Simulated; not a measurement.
With plane-wave PAW LDA, Cu in the fcc (Cu type) structure (Fm-3m) relaxes to a = 3.518 Å. Cu has 12 nearest neighbours from 2.49 Å (cuboctahedral).

Electronic character: metallic (no gap).

Measured, for comparison: a (Å) 3.595 [static lattice; 0 K; as given in Gábor I. Csonka, John P. Perdew, Adrienn Ruzsinszky et al., Physical Review B (2009), arXiv:0903.4037] against 3.518. The calculation is for a static lattice.

The LDA relaxation kept the symmetry of its start. No spin polarisation was allowed.

Potentials: the earlier of the program's two PAW sets. The files were generated under PBE; for other functionals the program regenerates the frozen cores, and for LDA and PBEsol the local potential too.
